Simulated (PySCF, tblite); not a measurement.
# hydrogen fluoride (HF): infrared bands, NMR shifts and spin-spin couplings

What infrared bands, NMR shifts and spin-spin couplings should hydrogen fluoride (HF) (`F`) show?

The runs use tblite 0.8.0 and PySCF 2.14.0, with density-fitted response routines of our own; the level of theory stands in each step. All values are computed, except where a source is named. Atoms are numbered from 0 throughout.

### 1 Starting geometry

2 atoms, charge 0, multiplicity 1; geometry from: GFN2-xTB.

Bonds of the start (Å): F0–H1 0.93.

### 2 Vibrational analysis with GFN2-xTB

What the job is given:

```
{"job": {"kind": "ir", "xc": "GFN2-xTB", "basis": "xTB"}, "charge": 0, "multiplicity": 1}
F      0.467565    -0.002812    -0.002937
H     -0.464808     0.004081    -0.011212
```

**Question.** This job is followed by: GIAO PBE0/pcSseg-1 NMR shielding, non-relativistic, gas phase; B3LYP/pcJ-1 indirect spin-spin coupling, non-relativistic, gas phase. Predict these results of the whole session: strongest single infrared mode (GFN2-xTB); zero-point energy (GFN2-xTB); ¹H shifts against TMS (PBE0/pcSseg-1); ¹⁹F shifts against CFCl3 (PBE0/pcSseg-1); largest coupling of the table (B3LYP/pcJ-1).

**Answer**, as computed:

```
                                   quantity                                     value
  strongest single infrared mode (GFN2-xTB)                      3763 cm⁻¹, 72 km/mol
               zero-point energy (GFN2-xTB)                              5.4 kcal/mol
      ¹H shifts against TMS (PBE0/pcSseg-1)                                  2.90 ppm
   ¹⁹F shifts against CFCl3 (PBE0/pcSseg-1)                                -233.9 ppm
   measured, and computed on the same scale  H1 σ 28.64, 28.81; F0 σ 409.6, 404.8 ppm
largest coupling of the table (B3LYP/pcJ-1)                   ¹J(F,H) F0–H1, 320.6 Hz
```

What this shows: The one mode is real. Unscaled tight-binding wavenumbers are off by several per cent, some by more. Its intensities can rank the bands wrongly. At PBE0/pcSseg-1: The widest tensor belongs to F0: span 116 ppm, with a paramagnetic part of -60 ppm. The one measured ¹H shielding is missed by +0.17 ppm (computed less measured, unscaled). The one measured ¹⁹F shielding is missed by -4.8 ppm (computed less measured, unscaled). Vibration and temperature are missing from the calculation, so part of the miss against the measured shifts is not the functional's. Of the pairs tabulated at B3LYP/pcJ-1, F0–H1 couples most strongly (320.6 Hz; Fermi contact 113.9 Hz). The one measured coupling, F0–H1, differs from the computed size by 179.2 Hz; vibrational averaging and surroundings are not included.

**Sources of the measured values.**

G. L. Stoychev, PhD thesis, Univ. Bonn 2021 (Stoychev, Auer, Izsak, Neese, JCTC 2018, 14, 619) reports, for the gas: ¹H shielding of H1 28.64 ppm; ¹⁹F shielding of F0 409.6 ppm.

Wall times with 2 atoms in the input, where recorded: B3LYP/pcJ-1 indirect spin-spin coupling, 0.3 s; PBE0/pcSseg-1 NMR shielding, 0.6 s. They ran on one thread (processor not recorded). This isn't a like-for-like benchmark.
